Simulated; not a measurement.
# BSiH5 (singlet): B2PLYP, RKS PBE0, RPA-PBE over a scan of the distance B1–H4 along a hydrogen transfer, cc-pVDZ, part 2 of 3

Gaussian basis; cc-pVDZ, all electrons in the functionals, frozen cores in the correlation of double hybrids and RPA. Earlier steps stand in the parts before.

## (10) B2PLYP, 1.910 Å

Input file in.yaml:

```yaml
crystal:
  periodic: [false, false, false]
  atoms:
    - {symbol: B, position_ang: [-2.339664, 0.040114, 0.000000]}
    - {symbol: H, position_ang: [-2.936397, 1.073685, 0.000000]}
    - {symbol: H, position_ang: [-2.936397, -0.993457, 0.000000]}
    - {symbol: H, position_ang: [-0.429664, 0.040114, 0.000000]}
    - {symbol: Si, position_ang: [1.010336, 0.040114, 0.000000]}
    - {symbol: H, position_ang: [1.622517, -0.834170, 1.090012]}
    - {symbol: H, position_ang: [1.622517, -0.834170, -1.090012]}
basis:
  gaussian: {orbitals: cc-pVDZ}
magnetization: {spin_polarized: true, initial_magnetization: 0}
hamiltonian: {xc: {name: B2PLYP}}
correlation: {electrons: outside_noble_gas}
```

On the command line:

```sh
$ dft run in.yaml --threads 1 --pin off --events-out ev --progress --plain --max-ram 2393MiB
```

Output (excerpt; [...] marks lines left out):

```text
Functional definition: B2PLYP
  name "B2PLYP"
  cite "Grimme, J. Chem. Phys. 124, 034108 (2006) doi:10.1063/1.2148954"
  cite "Becke, Phys. Rev. A 38, 3098 (1988) doi:10.1103/PhysRevA.38.3098"
  cite "Lee, Yang & Parr, Phys. Rev. B 37, 785 (1988) doi:10.1103/PhysRevB.37.785"
[...]
529 factors; integrals over basis functions are off by at most 1.9e-3 eV
[...]
mean field -8623.56133689 eV, -316.9100338708 hartree, gradient 4.2e-6 eV, S^2 0.831922; 5 other end points of the search recorded, 0 dependent functions left out
6 core orbitals not correlated: weight in the atoms' cores, before any rotation towards them, 1.000 or more for the frozen orbitals, at most 0.000 for the correlated occupied ones
reference -8623.56149855 eV, -316.9100398118 hartree; 6, 6 occupied and 45, 45 virtual orbitals, 529 factors
second order -5.89248027 eV of doubles, -0.00000000 eV of singles
Total energy: -8625.15246822 eV, -316.9685068688 hartree
```

Wall time 6 s (1 thread of Arm Neoverse V1, shared host).

From the report: ⟨S²⟩ of the determinant 0.832 (pure singlet: 0.00). The determinant is far from a pure spin state, so its energy mixes those of several spin states (harmless only where they are near-degenerate, as at dissociation).

From 1.501 Å: +100.3 kJ/mol.

## (11) RKS PBE0, 1.110 Å

Input file in.yaml:

```yaml
crystal:
  periodic: [false, false, false]
  atoms:
    - {symbol: B, position_ang: [-2.321311, 0.040114, 0.000000]}
    - {symbol: H, position_ang: [-2.918044, 1.073685, 0.000000]}
    - {symbol: H, position_ang: [-2.918044, -0.993457, 0.000000]}
    - {symbol: H, position_ang: [-1.211311, 0.040114, 0.000000]}
    - {symbol: Si, position_ang: [1.028689, 0.040114, 0.000000]}
    - {symbol: H, position_ang: [1.640870, -0.834170, 1.090012]}
    - {symbol: H, position_ang: [1.640870, -0.834170, -1.090012]}
basis:
  gaussian: {orbitals: cc-pVDZ}
hamiltonian: {xc: {name: PBE0}}
```

Same command.

Output (excerpt; [...] marks lines left out):

```text
Functional definition: PBE0
  name "PBE0"
  cite "Adamo & Barone, J. Chem. Phys. 110, 6158 (1999) doi:10.1063/1.478522"
  cite "Perdew, Burke & Ernzerhof, Phys. Rev. Lett. 77, 3865 (1996) doi:10.1103/PhysRevLett.77.3865"
  parent pbe
[...]
530 factors; integrals over basis functions are off by at most 1.1e-3 eV
[...]
mean field -8626.63002794 eV, -317.0228061869 hartree, gradient 1.9e-5 eV, S^2 0.000000; 0 other end points of the search recorded, 0 dependent functions left out
reference -8626.63005563 eV, -317.0228072047 hartree; 12, 12 occupied and 45, 45 virtual orbitals, 530 factors
Total energy: -8626.63005563 eV, -317.0228072047 hartree
```

It took 0.9 s on 1 thread of Arm Neoverse V1, shared host.

## (12) RKS PBE0, 1.194 Å

Input file in.yaml:

```yaml
crystal:
  periodic: [false, false, false]
  atoms:
    - {symbol: B, position_ang: [-2.323226, 0.040114, 0.000000]}
    - {symbol: H, position_ang: [-2.919959, 1.073685, 0.000000]}
    - {symbol: H, position_ang: [-2.919959, -0.993457, 0.000000]}
    - {symbol: H, position_ang: [-1.129760, 0.040114, 0.000000]}
    - {symbol: Si, position_ang: [1.026774, 0.040114, 0.000000]}
    - {symbol: H, position_ang: [1.638955, -0.834170, 1.090012]}
    - {symbol: H, position_ang: [1.638955, -0.834170, -1.090012]}
basis:
  gaussian: {orbitals: cc-pVDZ}
hamiltonian: {xc: {name: PBE0}}
```

Same command.

Output (excerpt; [...] marks lines left out):

```text
Functional definition: PBE0
  name "PBE0"
  cite "Adamo & Barone, J. Chem. Phys. 110, 6158 (1999) doi:10.1063/1.478522"
  cite "Perdew, Burke & Ernzerhof, Phys. Rev. Lett. 77, 3865 (1996) doi:10.1103/PhysRevLett.77.3865"
  parent pbe
[...]
530 factors; integrals over basis functions are off by at most 1.2e-3 eV
[...]
mean field -8626.76711465 eV, -317.0278440307 hartree, gradient 2.4e-5 eV, S^2 0.000000; 0 other end points of the search recorded, 0 dependent functions left out
reference -8626.76714228 eV, -317.0278450460 hartree; 12, 12 occupied and 45, 45 virtual orbitals, 530 factors
Total energy: -8626.76714228 eV, -317.0278450460 hartree
```

Wall time 0.87 s (1 thread of Arm Neoverse V1, shared host).

## (13) RKS PBE0, 1.296 Å

Input file in.yaml:

```yaml
crystal:
  periodic: [false, false, false]
  atoms:
    - {symbol: B, position_ang: [-2.325578, 0.040114, 0.000000]}
    - {symbol: H, position_ang: [-2.922311, 1.073685, 0.000000]}
    - {symbol: H, position_ang: [-2.922311, -0.993457, 0.000000]}
    - {symbol: H, position_ang: [-1.029578, 0.040114, 0.000000]}
    - {symbol: Si, position_ang: [1.024422, 0.040114, 0.000000]}
    - {symbol: H, position_ang: [1.636603, -0.834170, 1.090012]}
    - {symbol: H, position_ang: [1.636602, -0.834170, -1.090012]}
basis:
  gaussian: {orbitals: cc-pVDZ}
hamiltonian: {xc: {name: PBE0}}
```

The command is unchanged.

Output (excerpt; [...] marks lines left out):

```text
Functional definition: PBE0
  name "PBE0"
  cite "Adamo & Barone, J. Chem. Phys. 110, 6158 (1999) doi:10.1063/1.478522"
  cite "Perdew, Burke & Ernzerhof, Phys. Rev. Lett. 77, 3865 (1996) doi:10.1103/PhysRevLett.77.3865"
  parent pbe
[...]
530 factors; integrals over basis functions are off by at most 1.3e-3 eV
[...]
mean field -8626.71453972 eV, -317.0259119377 hartree, gradient 2.8e-5 eV, S^2 0.000000; 0 other end points of the search recorded, 0 dependent functions left out
reference -8626.71456725 eV, -317.0259129493 hartree; 12, 12 occupied and 45, 45 virtual orbitals, 530 factors
Total energy: -8626.71456725 eV, -317.0259129493 hartree
```

Run time: 0.9 s. Hardware: 1 thread of Arm Neoverse V1, shared host.

## (14) RKS PBE0, 1.398 Å

Input file in.yaml:

```yaml
crystal:
  periodic: [false, false, false]
  atoms:
    - {symbol: B, position_ang: [-2.327918, 0.040114, 0.000000]}
    - {symbol: H, position_ang: [-2.924651, 1.073685, 0.000000]}
    - {symbol: H, position_ang: [-2.924651, -0.993457, 0.000000]}
    - {symbol: H, position_ang: [-0.929918, 0.040114, 0.000000]}
    - {symbol: Si, position_ang: [1.022082, 0.040114, 0.000000]}
    - {symbol: H, position_ang: [1.634263, -0.834170, 1.090012]}
    - {symbol: H, position_ang: [1.634262, -0.834170, -1.090012]}
basis:
  gaussian: {orbitals: cc-pVDZ}
hamiltonian: {xc: {name: PBE0}}
```

The command is unchanged.

Output (excerpt; [...] marks lines left out):

```text
Functional definition: PBE0
  name "PBE0"
  cite "Adamo & Barone, J. Chem. Phys. 110, 6158 (1999) doi:10.1063/1.478522"
  cite "Perdew, Burke & Ernzerhof, Phys. Rev. Lett. 77, 3865 (1996) doi:10.1103/PhysRevLett.77.3865"
  parent pbe
[...]
530 factors; integrals over basis functions are off by at most 1.4e-3 eV
[...]
mean field -8626.52538417 eV, -317.0189605993 hartree, gradient 1.9e-5 eV, S^2 0.000000; 0 other end points of the search recorded, 0 dependent functions left out
reference -8626.52541157 eV, -317.0189616062 hartree; 12, 12 occupied and 45, 45 virtual orbitals, 530 factors
Total energy: -8626.52541157 eV, -317.0189616062 hartree
```

Run time: 0.9 s. Hardware: 1 thread of Arm Neoverse V1, shared host.

## (15) RKS PBE0, 1.501 Å

Input file in.yaml:

```yaml
crystal:
  periodic: [false, false, false]
  atoms:
    - {symbol: B, position_ang: [-2.330281, 0.040114, 0.000000]}
    - {symbol: H, position_ang: [-2.927014, 1.073685, 0.000000]}
    - {symbol: H, position_ang: [-2.927014, -0.993457, 0.000000]}
    - {symbol: H, position_ang: [-0.829281, 0.040114, 0.000000]}
    - {symbol: Si, position_ang: [1.019719, 0.040114, 0.000000]}
    - {symbol: H, position_ang: [1.631900, -0.834170, 1.090012]}
    - {symbol: H, position_ang: [1.631900, -0.834170, -1.090012]}
basis:
  gaussian: {orbitals: cc-pVDZ}
hamiltonian: {xc: {name: PBE0}}
```

Launched as before.

Output (excerpt; [...] marks lines left out):

```text
Functional definition: PBE0
  name "PBE0"
  cite "Adamo & Barone, J. Chem. Phys. 110, 6158 (1999) doi:10.1063/1.478522"
  cite "Perdew, Burke & Ernzerhof, Phys. Rev. Lett. 77, 3865 (1996) doi:10.1103/PhysRevLett.77.3865"
  parent pbe
[...]
532 factors; integrals over basis functions are off by at most 1.4e-3 eV
[...]
mean field -8626.26935411 eV, -317.0095516680 hartree, gradient 4.5e-6 eV, S^2 0.000000; 0 other end points of the search recorded, 0 dependent functions left out
reference -8626.26938136 eV, -317.0095526698 hartree; 12, 12 occupied and 45, 45 virtual orbitals, 532 factors
Total energy: -8626.26938136 eV, -317.0095526698 hartree
```

Wall time 0.93 s (1 thread of Arm Neoverse V1, shared host).

## (16) RKS PBE0, 1.603 Å

Input file in.yaml:

```yaml
crystal:
  periodic: [false, false, false]
  atoms:
    - {symbol: B, position_ang: [-2.332621, 0.040114, 0.000000]}
    - {symbol: H, position_ang: [-2.929354, 1.073685, 0.000000]}
    - {symbol: H, position_ang: [-2.929354, -0.993457, 0.000000]}
    - {symbol: H, position_ang: [-0.729621, 0.040114, 0.000000]}
    - {symbol: Si, position_ang: [1.017379, 0.040114, 0.000000]}
    - {symbol: H, position_ang: [1.629560, -0.834170, 1.090012]}
    - {symbol: H, position_ang: [1.629560, -0.834170, -1.090012]}
basis:
  gaussian: {orbitals: cc-pVDZ}
hamiltonian: {xc: {name: PBE0}}
```

The command is unchanged.

Output (excerpt; [...] marks lines left out):

```text
Functional definition: PBE0
  name "PBE0"
  cite "Adamo & Barone, J. Chem. Phys. 110, 6158 (1999) doi:10.1063/1.478522"
  cite "Perdew, Burke & Ernzerhof, Phys. Rev. Lett. 77, 3865 (1996) doi:10.1103/PhysRevLett.77.3865"
  parent pbe
[...]
530 factors; integrals over basis functions are off by at most 1.5e-3 eV
[...]
mean field -8625.99250023 eV, -316.9993774756 hartree, gradient 6.2e-5 eV, S^2 0.000000; 0 other end points of the search recorded, 0 dependent functions left out
reference -8625.99252735 eV, -316.9993784725 hartree; 12, 12 occupied and 45, 45 virtual orbitals, 530 factors
Total energy: -8625.99252735 eV, -316.9993784725 hartree
```

Wall time 0.9 s (1 thread of Arm Neoverse V1, shared host).

From 1.501 Å: +26.7 kJ/mol.

## (17) RKS PBE0, 1.705 Å

Input file in.yaml:

```yaml
crystal:
  periodic: [false, false, false]
  atoms:
    - {symbol: B, position_ang: [-2.334961, 0.040114, 0.000000]}
    - {symbol: H, position_ang: [-2.931694, 1.073685, 0.000000]}
    - {symbol: H, position_ang: [-2.931694, -0.993457, 0.000000]}
    - {symbol: H, position_ang: [-0.629961, 0.040114, 0.000000]}
    - {symbol: Si, position_ang: [1.015039, 0.040114, 0.000000]}
    - {symbol: H, position_ang: [1.627220, -0.834170, 1.090012]}
    - {symbol: H, position_ang: [1.627220, -0.834170, -1.090012]}
basis:
  gaussian: {orbitals: cc-pVDZ}
hamiltonian: {xc: {name: PBE0}}
```

Same command.

Output (excerpt; [...] marks lines left out):

```text
Functional definition: PBE0
  name "PBE0"
  cite "Adamo & Barone, J. Chem. Phys. 110, 6158 (1999) doi:10.1063/1.478522"
  cite "Perdew, Burke & Ernzerhof, Phys. Rev. Lett. 77, 3865 (1996) doi:10.1103/PhysRevLett.77.3865"
  parent pbe
[...]
531 factors; integrals over basis functions are off by at most 1.8e-3 eV
[...]
mean field -8625.70536015 eV, -316.9888252725 hartree, gradient 7.5e-5 eV, S^2 0.000000; 0 other end points of the search recorded, 0 dependent functions left out
reference -8625.70538716 eV, -316.9888262648 hartree; 12, 12 occupied and 45, 45 virtual orbitals, 531 factors
Total energy: -8625.70538716 eV, -316.9888262648 hartree
```

It took 0.9 s on 1 thread of Arm Neoverse V1, shared host.

From 1.501 Å: +54.4 kJ/mol.

## (18) RKS PBE0, 1.808 Å

Input file in.yaml:

```yaml
crystal:
  periodic: [false, false, false]
  atoms:
    - {symbol: B, position_ang: [-2.337324, 0.040114, 0.000000]}
    - {symbol: H, position_ang: [-2.934057, 1.073685, 0.000000]}
    - {symbol: H, position_ang: [-2.934057, -0.993457, 0.000000]}
    - {symbol: H, position_ang: [-0.529324, 0.040114, 0.000000]}
    - {symbol: Si, position_ang: [1.012676, 0.040114, 0.000000]}
    - {symbol: H, position_ang: [1.624857, -0.834170, 1.090012]}
    - {symbol: H, position_ang: [1.624857, -0.834170, -1.090012]}
basis:
  gaussian: {orbitals: cc-pVDZ}
hamiltonian: {xc: {name: PBE0}}
```

The command is unchanged.

Output (excerpt; [...] marks lines left out):

```text
Functional definition: PBE0
  name "PBE0"
  cite "Adamo & Barone, J. Chem. Phys. 110, 6158 (1999) doi:10.1063/1.478522"
  cite "Perdew, Burke & Ernzerhof, Phys. Rev. Lett. 77, 3865 (1996) doi:10.1103/PhysRevLett.77.3865"
  parent pbe
[...]
530 factors; integrals over basis functions are off by at most 1.9e-3 eV
[...]
mean field -8625.38861683 eV, -316.9771851702 hartree, gradient 7.1e-6 eV, S^2 0.000000; 0 other end points of the search recorded, 0 dependent functions left out
reference -8625.38864371 eV, -316.9771861579 hartree; 12, 12 occupied and 45, 45 virtual orbitals, 530 factors
Total energy: -8625.38864371 eV, -316.9771861579 hartree
```

Run time: 0.9 s. Hardware: 1 thread of Arm Neoverse V1, shared host.

From 1.501 Å: +85.0 kJ/mol.

## (19) RKS PBE0, 1.910 Å

Input file in.yaml:

```yaml
crystal:
  periodic: [false, false, false]
  atoms:
    - {symbol: B, position_ang: [-2.339664, 0.040114, 0.000000]}
    - {symbol: H, position_ang: [-2.936397, 1.073685, 0.000000]}
    - {symbol: H, position_ang: [-2.936397, -0.993457, 0.000000]}
    - {symbol: H, position_ang: [-0.429664, 0.040114, 0.000000]}
    - {symbol: Si, position_ang: [1.010336, 0.040114, 0.000000]}
    - {symbol: H, position_ang: [1.622517, -0.834170, 1.090012]}
    - {symbol: H, position_ang: [1.622517, -0.834170, -1.090012]}
basis:
  gaussian: {orbitals: cc-pVDZ}
hamiltonian: {xc: {name: PBE0}}
```

Launched as before.

Output (excerpt; [...] marks lines left out):

```text
Functional definition: PBE0
  name "PBE0"
  cite "Adamo & Barone, J. Chem. Phys. 110, 6158 (1999) doi:10.1063/1.478522"
  cite "Perdew, Burke & Ernzerhof, Phys. Rev. Lett. 77, 3865 (1996) doi:10.1103/PhysRevLett.77.3865"
  parent pbe
[...]
529 factors; integrals over basis functions are off by at most 1.9e-3 eV
[...]
mean field -8624.99999433 eV, -316.9629035567 hartree, gradient 7.4e-6 eV, S^2 0.000000; 0 other end points of the search recorded, 0 dependent functions left out
reference -8625.00002109 eV, -316.9629045399 hartree; 12, 12 occupied and 45, 45 virtual orbitals, 529 factors
Total energy: -8625.00002109 eV, -316.9629045399 hartree
```

It took 1 s on 1 thread of Arm Neoverse V1, shared host.

From 1.501 Å: +122.5 kJ/mol.

## (20) RPA-PBE, 1.110 Å

Input file in.yaml:

```yaml
crystal:
  periodic: [false, false, false]
  atoms:
    - {symbol: B, position_ang: [-2.321311, 0.040114, 0.000000]}
    - {symbol: H, position_ang: [-2.918044, 1.073685, 0.000000]}
    - {symbol: H, position_ang: [-2.918044, -0.993457, 0.000000]}
    - {symbol: H, position_ang: [-1.211311, 0.040114, 0.000000]}
    - {symbol: Si, position_ang: [1.028689, 0.040114, 0.000000]}
    - {symbol: H, position_ang: [1.640870, -0.834170, 1.090012]}
    - {symbol: H, position_ang: [1.640870, -0.834170, -1.090012]}
basis:
  gaussian: {orbitals: cc-pVDZ}
magnetization: {spin_polarized: true, initial_magnetization: 0}
hamiltonian: {xc: {name: PBE}}
correlation: {method: rpa, electrons: outside_noble_gas}
```

Launched as before.

Output (excerpt; [...] marks lines left out):

```text
Functional definition: PBE
  name "PBE"
  cite "Perdew, Burke & Ernzerhof, Phys. Rev. Lett. 77, 3865 (1996) doi:10.1103/PhysRevLett.77.3865"
  parent pbe
[...]
530 factors; integrals over basis functions are off by at most 1.1e-3 eV
[...]
mean field -8625.42614035 eV, -316.9785641342 hartree, gradient 7.0e-6 eV, S^2 0.000000; 5 other end points of the search recorded, 0 dependent functions left out
6 core orbitals not correlated: weight in the atoms' cores, before any rotation towards them, 1.000 or more for the frozen orbitals, at most 0.000 for the correlated occupied ones
reference -8608.93974844 eV, -316.3727004063 hartree; 6, 6 occupied and 45, 45 virtual orbitals, 530 factors
Total energy: -8619.88680205 eV, -316.7749972061 hartree
```

Wall time 4.4 s (1 thread of Arm Neoverse V1, shared host).

From the report: ⟨S²⟩ of the determinant 0.000 (pure singlet: 0.00).

[end of part 2 of 3]
